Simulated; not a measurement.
# BHO (singlet): one geometry, many settings at distance B1–O2 = 4.025 Å

Aim: run BHO (singlet) at one geometry under a spread of methods and options, and see what each costs and gives.

Method: the settings change from run to run; program: unnamed code, Gaussian basis.

22 further runs of the same task are left out: 8 for a known fault of the program, 8 that didn't finish, 6 set aside as unsound or not needed.

### Step 1. The system

The geometry derives from a PBE0/def2-TZVP stationary point (not a proven minimum). One bond is set to the value named and the two fragments are kept rigid.

3 atoms, charge 0, spin multiplicity 1.

Atoms are counted from 1 here; the program's logs count them from 0.

Bond lengths: B1–H3 1.173 Å.

### Step 2. CISD/6-31G

The input, in.yaml:

```yaml
crystal:
  periodic: [false, false, false]
  atoms:
    - {symbol: B, position_ang: [0.000000, 0.000000, 0.950764]}
    - {symbol: O, position_ang: [0.000000, 0.000000, -3.074236]}
    - {symbol: H, position_ang: [0.000000, 0.000000, 2.123471]}
basis:
  gaussian: {orbitals: 6-31G}
correlation: {active_space: {ras: {orbitals: [7, 0, 13], electrons: 14, max_holes: 2, max_particles: 2}, fixed_orbitals: true}}
output: {forces: true}
```

The run is started by

```
> dft run in.yaml --threads 1 --pin off --events-out ev --progress --plain --max-ram 2393MiB
```

What it wrote:

```text
Functional definition: HF
  name "HF"
  cite "Fock, Z. Phys. 61, 126 (1930) doi:10.1007/BF01340294"
  parent pbe
  exchange = exact_x
  correlation = 0
233 factors; integrals over basis functions are off by at most 2.9e-4 eV
mean field evaluation 1: about -2677.5238 eV, gradient 6.9e1 eV
mean field evaluation 2: about -2677.5229 eV, gradient 6.9e1 eV
mean field evaluation 4: about -2697.7633 eV, gradient 4.4e1 eV
mean field evaluation 8: about -2714.7463 eV, gradient 1.9e0 eV
mean field evaluation 16: about -2713.0468 eV, gradient 2.4e1 eV
mean field evaluation 32: about -2714.7541 eV, gradient 5.6e-1 eV
mean field evaluation 64: about -2708.4420 eV, gradient 7.9e-1 eV
mean field evaluation 96: about -2677.5238 eV, gradient 6.9e1 eV
mean field -2714.75873428 eV, -99.7655433553 hartree, gradient 1.8e-6 eV, S^2 0.000000; 7 other end points of the search recorded, 0 dependent functions left out
reference -2714.75873428 eV, -99.7655433553 hartree; 7, 7 occupied and 13, 13 virtual orbitals, 233 factors
state -2718.49736468 eV, -99.9029354883 hartree
the calculation of the forces begins
Total energy: -2718.49736468 eV, -99.9029354883 hartree
Atom 0 at     0.000000     0.000000     0.950764 Å, force    -0.000000    -0.000000    -1.923142 eV/Å
Atom 1 at     0.000000     0.000000    -3.074236 Å, force     0.000000    -0.000000     0.084538 eV/Å
Atom 2 at     0.000000     0.000000     2.123471 Å, force    -0.000000     0.000000     1.838604 eV/Å
Dipole moment:    -0.000000     0.000000     0.313795 e Å
```

Wall time 1.5 s (1 thread of Intel Xeon Platinum 8375C at 2.90GHz, shared host).

From the report: 3,746 determinants.

### Step 3. NEVPT4(SD)(4,8)/6-31G

The input, in.yaml:

```yaml
crystal:
  periodic: [false, false, false]
  atoms:
    - {symbol: B, position_ang: [0.000000, 0.000000, 0.950764]}
    - {symbol: O, position_ang: [0.000000, 0.000000, -3.074236]}
    - {symbol: H, position_ang: [0.000000, 0.000000, 2.123471]}
basis:
  gaussian: {orbitals: 6-31G}
correlation: {method: fic_nevpt4_sd, electrons: valence, active_space: {window: {electrons: 4, orbitals: 8}}}
scf: {lower_state_search: light}
```

Launched as before.

What it wrote:

```text
Functional definition: HF
  name "HF"
  cite "Fock, Z. Phys. 61, 126 (1930) doi:10.1007/BF01340294"
  parent pbe
  exchange = exact_x
  correlation = 0
233 factors; integrals over basis functions are off by at most 2.9e-4 eV
mean field evaluation 1: about -2677.5238 eV, gradient 6.9e1 eV
mean field evaluation 2: about -2677.5229 eV, gradient 6.9e1 eV
mean field evaluation 4: about -2697.7633 eV, gradient 4.4e1 eV
mean field evaluation 8: about -2714.7463 eV, gradient 1.9e0 eV
mean field evaluation 16: about -2713.0468 eV, gradient 2.4e1 eV
mean field evaluation 32: about -2714.7541 eV, gradient 5.6e-1 eV
mean field evaluation 64: about -2708.4420 eV, gradient 7.9e-1 eV
mean field evaluation 96: about -2677.5238 eV, gradient 6.9e1 eV
mean field -2714.75873428 eV, -99.7655433553 hartree, gradient 1.8e-6 eV, S^2 0.000000; 7 other end points of the search recorded, 0 dependent functions left out; unrestricted orbitals would lower it
reference -2714.75873428 eV, -99.7655433553 hartree; 7, 7 occupied and 13, 13 virtual orbitals, 233 factors
state -2718.03044366 eV, -99.8857764573 hartree
state -2718.03044366 eV, -99.8857764573 hartree; corrected -2720.33761879 eV, -99.9705635795 hartree
Total energy: -2720.33761879 eV, -99.9705635795 hartree
```

Run time: 4.3 s. Hardware: 1 thread of Intel Xeon Platinum 8375C at 2.90GHz, shared host.

From the report: 400 determinants; active occupations 1.04, 1.01, 0.99, 0.96, 0.00, 0.00, 0.00, 0.00.

### Step 4. CISD/def2-SVPD

The input, in.yaml:

```yaml
crystal:
  periodic: [false, false, false]
  atoms:
    - {symbol: B, position_ang: [0.000000, 0.000000, 0.950764]}
    - {symbol: O, position_ang: [0.000000, 0.000000, -3.074236]}
    - {symbol: H, position_ang: [0.000000, 0.000000, 2.123471]}
basis:
  gaussian: {orbitals: def2-SVPD}
correlation: {active_space: {ras: {orbitals: [7, 0, 44], electrons: 14, max_holes: 2, max_particles: 2}, fixed_orbitals: true}}
output: {forces: true}
```

Launched as before.

What it wrote:

```text
Functional definition: HF
  name "HF"
  cite "Fock, Z. Phys. 61, 126 (1930) doi:10.1007/BF01340294"
  parent pbe
  exchange = exact_x
  correlation = 0
501 factors; integrals over basis functions are off by at most 8.5e-4 eV
mean field evaluation 1: about -2677.3050 eV, gradient 7.0e1 eV
mean field evaluation 2: about -2677.3048 eV, gradient 7.0e1 eV
mean field evaluation 4: about -2687.6324 eV, gradient 4.5e1 eV
mean field evaluation 8: about -2712.4599 eV, gradient 1.2e1 eV
mean field evaluation 16: about -2712.9174 eV, gradient 9.9e-4 eV
mean field evaluation 32: about -2712.8285 eV, gradient 3.7e-1 eV
mean field evaluation 64: about -2712.8202 eV, gradient 1.1e-3 eV
mean field evaluation 96: about -2712.8202 eV, gradient 3.1e-3 eV
mean field -2712.91738463 eV, -99.6978750037 hartree, gradient 3.5e-6 eV, S^2 0.000000; 7 other end points of the search recorded, 0 dependent functions left out
reference -2712.91738463 eV, -99.6978750037 hartree; 7, 7 occupied and 44, 44 virtual orbitals, 501 factors
state -2719.04128706 eV, -99.9229242669 hartree
the calculation of the forces begins
Total energy: -2719.04128706 eV, -99.9229242669 hartree
Atom 0 at     0.000000     0.000000     0.950764 Å, force    -0.000000    -0.000000    -1.584659 eV/Å
Atom 1 at     0.000000     0.000000    -3.074236 Å, force     0.000000     0.000000     0.101625 eV/Å
Atom 2 at     0.000000     0.000000     2.123471 Å, force     0.000000     0.000000     1.483034 eV/Å
Dipole moment:     0.000000    -0.000000     0.410682 e Å
```

Run time: 9.5 s. Hardware: 1 thread of Intel Xeon Platinum 8375C at 2.90GHz, shared host; peak memory 0.27 GiB.

From the report: 38,073 determinants.

### Step 5. CCSD on RHF/def2-SVPD

in.yaml: that of step 4 with these lines changed.

```diff
@@ -8,3 +8,4 @@
   gaussian: {orbitals: def2-SVPD}
-correlation: {active_space: {ras: {orbitals: [7, 0, 44], electrons: 14, max_holes: 2, max_particles: 2}, fixed_orbitals: true}}
+magnetization: {spin_polarized: false}
+correlation: {method: ccsd, electrons: all, diis_vectors: 12}
 output: {forces: true}
```

The command is unchanged.

What it wrote:

```text
Functional definition: HF
  name "HF"
  cite "Fock, Z. Phys. 61, 126 (1930) doi:10.1007/BF01340294"
  parent pbe
  exchange = exact_x
  correlation = 0
501 factors; integrals over basis functions are off by at most 8.5e-4 eV
mean field evaluation 1: about -2677.3050 eV, gradient 7.0e1 eV
mean field evaluation 2: about -2677.3048 eV, gradient 7.0e1 eV
mean field evaluation 4: about -2687.6324 eV, gradient 4.5e1 eV
mean field evaluation 8: about -2712.4599 eV, gradient 1.2e1 eV
mean field evaluation 16: about -2712.9174 eV, gradient 9.9e-4 eV
mean field evaluation 32: about -2712.8214 eV, gradient 9.0e-2 eV
mean field evaluation 64: about -2712.8808 eV, gradient 6.0e-1 eV
mean field evaluation 96: about -2696.8730 eV, gradient 1.5e1 eV
mean field evaluation 128: about -2712.8201 eV, gradient 2.0e-1 eV
mean field evaluation 160: about -2706.7639 eV, gradient 6.9e-3 eV
mean field evaluation 192: about -2706.7439 eV, gradient 1.7e-2 eV
mean field evaluation 224: about -2694.8209 eV, gradient 2.4e-2 eV
mean field evaluation 256: about -2695.5123 eV, gradient 7.5e-3 eV
mean field evaluation 288: about -2688.2246 eV, gradient 8.7e-1 eV
mean field evaluation 320: about -2690.4026 eV, gradient 1.9e1 eV
mean field evaluation 352: about -2688.2333 eV, gradient 1.8e-1 eV
mean field evaluation 384: about -2689.1668 eV, gradient 2.3e0 eV
mean field evaluation 416: about -2683.9820 eV, gradient 7.8e-4 eV
mean field evaluation 448: about -2706.5769 eV, gradient 4.1e0 eV
mean field evaluation 480: about -2706.7414 eV, gradient 8.6e-1 eV
mean field -2712.91738463 eV, -99.6978750037 hartree, gradient 3.5e-6 eV, S^2 0.000000; 7 other end points of the search recorded, 0 dependent functions left out; unrestricted orbitals would lower it
mean field evaluation 512: about -2715.5092 eV, gradient 8.3e-1 eV
determinant -2712.91738463 eV, -99.6978750037 hartree, with singles and doubles -2719.67633356 eV, -99.9462617957 hartree
determinant -2712.82024877 eV, -99.6943053269 hartree, with singles and doubles -2719.68028630 eV, -99.9464070562 hartree
determinant -2712.91738463 eV, -99.6978750037 hartree, with singles and doubles -2719.77413366 eV, -99.9498558829 hartree
determinant -2712.82024877 eV, -99.6943053269 hartree, with singles and doubles -2719.71053087 eV, -99.9475185235 hartree
unrestricted determinant -2715.51336467 eV, -99.7932755106 hartree, S^2 1.5146
reference -2712.91738463 eV, -99.6978750037 hartree; 7, 7 occupied and 44, 44 virtual orbitals, 501 factors
second order -5.21297829 eV of doubles, -0.00000000 eV of singles
cycle   1  -6.85674591 eV  change    3.1e-6 eV  update   5.2e-6
cycle   2  -6.85674035 eV  change    5.6e-6 eV  update   4.6e-6
cycle   3  -6.85672572 eV  change    1.5e-5 eV  update   4.0e-6
cycle   4  -6.85671472 eV  change    1.1e-5 eV  update   2.4e-6
cycle   5  -6.85670531 eV  change    9.4e-6 eV  update   1.4e-6
cycle   6  -6.85670482 eV  change    4.9e-7 eV  update   6.9e-7
cycle   7  -6.85670364 eV  change    1.2e-6 eV  update   5.0e-7
cycle   8  -6.85670231 eV  change    1.3e-6 eV  update   3.6e-7
cycle   9  -6.85670211 eV  change    2.1e-7 eV  update   3.2e-7
cycle  10  -6.85670286 eV  change   -7.6e-7 eV  update   3.2e-7
cycle   1  -6.85670047 eV  update   5.1e-7
cycle   2  -6.85670030 eV  change    1.7e-7 eV  update   4.1e-7
cycle   3  -6.85670051 eV  change   -2.1e-7 eV  update   3.3e-7
cycle   4  -6.85670097 eV  change   -4.6e-7 eV  update   2.8e-7
cycle   5  -6.85670180 eV  change   -8.4e-7 eV  update   2.4e-7
cycle   6  -6.85670255 eV  change   -7.4e-7 eV  update   1.8e-7
cycle   7  -6.85670275 eV  change   -2.1e-7 eV  update   1.4e-7
cycle   8  -6.85670280 eV  change   -4.7e-8 eV  update   1.2e-7
cycle   9  -6.85670277 eV  change    2.9e-8 eV  update   1.1e-7
cycle  10  -6.85670265 eV  change    1.2e-7 eV  update   9.2e-8
cycle  11  -6.85670245 eV  change    2.0e-7 eV  update   6.7e-8
cycle  12  -6.85670236 eV  change    9.1e-8 eV  update   3.5e-8
the calculation of the forces begins
Total energy: -2719.77408699 eV, -99.9498541678 hartree
Atom 0 at     0.000000     0.000000     0.950764 Å, force     0.000000    -0.000000    -1.657315 eV/Å
Atom 1 at     0.000000     0.000000    -3.074236 Å, force    -0.000000     0.000000     0.080128 eV/Å
Atom 2 at     0.000000     0.000000     2.123471 Å, force    -0.000000     0.000000     1.577187 eV/Å
Dipole moment:    -0.000000     0.000000     0.369893 e Å
```

Run time: 18 s. Hardware: 1 thread of Intel Xeon Platinum 8375C at 2.90GHz, shared host.

From the report: correlation -6.8567 eV; T1 0.010; largest double amplitude 0.25.

### Step 6. MP2 on UHF/6-31G

The input, in.yaml:

```yaml
crystal:
  periodic: [false, false, false]
  atoms:
    - {symbol: B, position_ang: [0.000000, 0.000000, 0.950764]}
    - {symbol: O, position_ang: [0.000000, 0.000000, -3.074236]}
    - {symbol: H, position_ang: [0.000000, 0.000000, 2.123471]}
basis:
  gaussian: {orbitals: 6-31G, point_charges: [{charge: 0.50, position_ang: [2.866, -0.177, 0.976]}]}
magnetization: {spin_polarized: true, initial_magnetization: 0}
correlation: {method: mp2, electrons: valence}
output: {forces: true}
```

Launched as before.

What it wrote:

```text
Functional definition: HF
  name "HF"
  cite "Fock, Z. Phys. 61, 126 (1930) doi:10.1007/BF01340294"
  parent pbe
  exchange = exact_x
  correlation = 0
233 factors; integrals over basis functions are off by at most 2.9e-4 eV
mean field evaluation 1: about -2675.5390 eV, gradient 4.9e1 eV
mean field evaluation 2: about -2675.5380 eV, gradient 4.9e1 eV
mean field evaluation 4: about -2712.5314 eV, gradient 1.6e1 eV
mean field evaluation 8: about -2714.7050 eV, gradient 1.4e-1 eV
mean field evaluation 16: about -2714.7033 eV, gradient 6.8e-3 eV
mean field evaluation 32: about -2714.7033 eV, gradient 2.9e-4 eV
mean field evaluation 64: about -2717.1286 eV, gradient 4.6e-2 eV
mean field evaluation 96: about -2716.8587 eV, gradient 6.1e-1 eV
mean field evaluation 128: about -2717.1208 eV, gradient 3.7e-2 eV
mean field evaluation 160: about -2718.0919 eV, gradient 8.5e-4 eV
mean field evaluation 192: about -2718.0919 eV, gradient 2.1e-2 eV
mean field evaluation 224: about -2718.0718 eV, gradient 2.8e-2 eV
mean field evaluation 256: about -2717.8499 eV, gradient 1.5e-1 eV
mean field evaluation 288: about -2715.6460 eV, gradient 5.8e-1 eV
mean field evaluation 320: about -2718.0765 eV, gradient 1.0e-1 eV
mean field evaluation 352: about -2714.7033 eV, gradient 5.8e-4 eV
mean field -2718.09189286 eV, -99.8880346736 hartree, gradient 1.5e-6 eV, S^2 2.003894; 19 other end points of the search recorded, 0 dependent functions left out
2 core orbitals not correlated: weight in the atoms' cores, before any rotation towards them, 1.000 or more for the frozen orbitals, at most 0.000 for the correlated occupied ones
reference -2718.09189286 eV, -99.8880346736 hartree; 5, 5 occupied and 13, 13 virtual orbitals, 233 factors
second order -1.95899268 eV of doubles, -0.00000000 eV of singles
the calculation of the forces begins
Total energy: -2720.05088554 eV, -99.9600263268 hartree
Atom 0 at     0.000000     0.000000     0.950764 Å, force     0.184920    -0.011420    -0.583291 eV/Å
Atom 1 at     0.000000     0.000000    -3.074236 Å, force     0.002843    -0.000176     0.022518 eV/Å
Atom 2 at     0.000000     0.000000     2.123471 Å, force    -0.007375     0.000455     0.569372 eV/Å
Dipole moment:    -0.061637     0.003807     0.021978 e Å
```

Wall time 2.4 s (1 thread of Intel Xeon Platinum 8375C at 2.90GHz, shared host).

From the report: ⟨S²⟩ of the determinant 2.004 (pure singlet: 0.00). The determinant is far from a pure spin state, so its energy mixes those of several spin states (harmless only where they are near-degenerate, as at dissociation).

### Step 7. BCCD on RHF/6-31++G**

The input, in.yaml:

```yaml
crystal:
  periodic: [false, false, false]
  atoms:
    - {symbol: B, position_ang: [0.000000, 0.000000, 0.950764]}
    - {symbol: O, position_ang: [0.000000, 0.000000, -3.074236]}
    - {symbol: H, position_ang: [0.000000, 0.000000, 2.123471]}
basis:
  gaussian: {orbitals: "6-31++G**"}
magnetization: {spin_polarized: false}
correlation: {method: bccd, electrons: outside_noble_gas}
scf: {lower_state_search: off}
output: {forces: true}
```

The command is unchanged.

What it wrote:

```text
Functional definition: HF
  name "HF"
  cite "Fock, Z. Phys. 61, 126 (1930) doi:10.1007/BF01340294"
  parent pbe
  exchange = exact_x
  correlation = 0
these checks for a lower state are left out or cut short: starts, cluster_reference, orbital_swaps, neighbouring_geometries, increment
387 factors; integrals over basis functions are off by at most 1.4e-3 eV
mean field evaluation 1: about -2679.8186 eV, gradient 7.1e1 eV
mean field evaluation 2: about -2679.8184 eV, gradient 7.1e1 eV
mean field evaluation 4: about -2701.2472 eV, gradient 3.6e1 eV
mean field evaluation 8: about -2715.2712 eV, gradient 2.7e0 eV
mean field evaluation 16: about -2715.2989 eV, gradient 2.8e-6 eV
mean field -2715.29886880 eV, -99.7853929328 hartree, gradient 2.8e-6 eV, S^2 0.000000; 0 other end points of the search recorded, 0 dependent functions left out; unrestricted orbitals would lower it
2 core orbitals not correlated: weight in the atoms' cores, before any rotation towards them, 1.000 or more for the frozen orbitals, at most 0.000 for the correlated occupied ones
reference -2715.29886880 eV, -99.7853929328 hartree; 5, 5 occupied and 37, 37 virtual orbitals, 387 factors
second order -4.82321137 eV of doubles, -0.00000000 eV of singles
cycle   1  -5.65835442 eV  change   -8.4e-1 eV  update   8.2e-2
cycle   2  -6.08957981 eV  change   -4.3e-1 eV  update   4.5e-2
cycle   3  -6.18542574 eV  change   -9.6e-2 eV  update   2.7e-2
cycle   4  -6.22016005 eV  change   -3.5e-2 eV  update   2.2e-2
cycle   5  -6.25594954 eV  change   -3.6e-2 eV  update   1.8e-2
cycle   6  -6.35904723 eV  change   -1.0e-1 eV  update   1.4e-2
cycle   7  -6.39167083 eV  change   -3.3e-2 eV  update   7.1e-3
cycle   8  -6.40598543 eV  change   -1.4e-2 eV  update   3.4e-3
cycle   9  -6.41061220 eV  change   -4.6e-3 eV  update   1.9e-3
cycle  10  -6.41002517 eV  change    5.9e-4 eV  update   1.1e-3
cycle  11  -6.41081370 eV  change   -7.9e-4 eV  update   6.9e-4
cycle  12  -6.41114834 eV  change   -3.3e-4 eV  update   4.2e-4
cycle  13  -6.41136350 eV  change   -2.2e-4 eV  update   2.6e-4
cycle  14  -6.41153474 eV  change   -1.7e-4 eV  update   1.5e-4
cycle  15  -6.41153708 eV  change   -2.3e-6 eV  update   1.3e-4
cycle  16  -6.41154784 eV  change   -1.1e-5 eV  update   1.2e-4
cycle  17  -6.41158049 eV  change   -3.3e-5 eV  update   1.1e-4
cycle  18  -6.41166114 eV  change   -8.1e-5 eV  update   9.6e-5
cycle  19  -6.41176028 eV  change   -9.9e-5 eV  update   7.1e-5
cycle  20  -6.41178522 eV  change   -2.5e-5 eV  update   4.5e-5
cycle  21  -6.41174253 eV  change    4.3e-5 eV  update   2.8e-5
cycle  22  -6.41169824 eV  change    4.4e-5 eV  update   1.7e-5
cycle  23  -6.41164818 eV  change    5.0e-5 eV  update   1.2e-5
cycle  24  -6.41161036 eV  change    3.8e-5 eV  update   8.0e-6
cycle  25  -6.41159473 eV  change    1.6e-5 eV  update   4.9e-6
cycle  26  -6.41157729 eV  change    1.7e-5 eV  update   3.2e-6
cycle  27  -6.41157299 eV  change    4.3e-6 eV  update   1.5e-6
cycle  28  -6.41157484 eV  change   -1.8e-6 eV  update   7.3e-7
cycle  29  -6.41157322 eV  change    1.6e-6 eV  update   5.4e-7
cycle  30  -6.41157382 eV  change   -6.0e-7 eV  update   3.8e-7
cycle  31  -6.41157363 eV  change    1.9e-7 eV  update   3.2e-7
cycle  32  -6.41157360 eV  change    3.6e-8 eV  update   2.8e-7
cycle  33  -6.41157429 eV  change   -6.9e-7 eV  update   2.7e-7
cycle  34  -6.41157456 eV  change   -2.7e-7 eV  update   2.5e-7
cycle  35  -6.41157499 eV  change   -4.3e-7 eV  update   2.2e-7
cycle   1  -6.41157568 eV  update   4.8e-7
cycle   2  -6.41157644 eV  change   -7.6e-7 eV  update   3.9e-7
cycle   3  -6.41157747 eV  change   -1.0e-6 eV  update   3.1e-7
cycle   4  -6.41157844 eV  change   -9.7e-7 eV  update   2.4e-7
cycle   5  -6.41157917 eV  change   -7.3e-7 eV  update   1.7e-7
cycle   6  -6.41157934 eV  change   -1.6e-7 eV  update   1.2e-7
cycle   7  -6.41157939 eV  change   -5.3e-8 eV  update   1.1e-7
cycle   8  -6.41157944 eV  change   -5.1e-8 eV  update   9.7e-8
cycle   9  -6.41157943 eV  change    7.8e-9 eV  update   8.7e-8
cycle  10  -6.41157937 eV  change    5.8e-8 eV  update   6.9e-8
cycle  11  -6.41157930 eV  change    7.3e-8 eV  update   4.6e-8
the calculation of the forces begins
Total energy: -2721.71044810 eV, -100.0210141262 hartree
Atom 0 at     0.000000     0.000000     0.950764 Å, force    -0.000000     0.000000    -1.330649 eV/Å
Atom 1 at     0.000000     0.000000    -3.074236 Å, force     0.000000     0.000000     0.063089 eV/Å
Atom 2 at     0.000000     0.000000     2.123471 Å, force     0.000000    -0.000000     1.267560 eV/Å
Dipole moment:     0.000000    -0.000000     0.335661 e Å
Checks for a lower state left out: starts, cluster_reference, orbital_swaps, neighbouring_geometries, increment
```

Wall time 6.5 s (1 thread of Intel Xeon Platinum 8375C at 2.90GHz, shared host).

From the report: correlation -6.4116 eV; largest double amplitude 0.26.

[end of part 1 of 2]
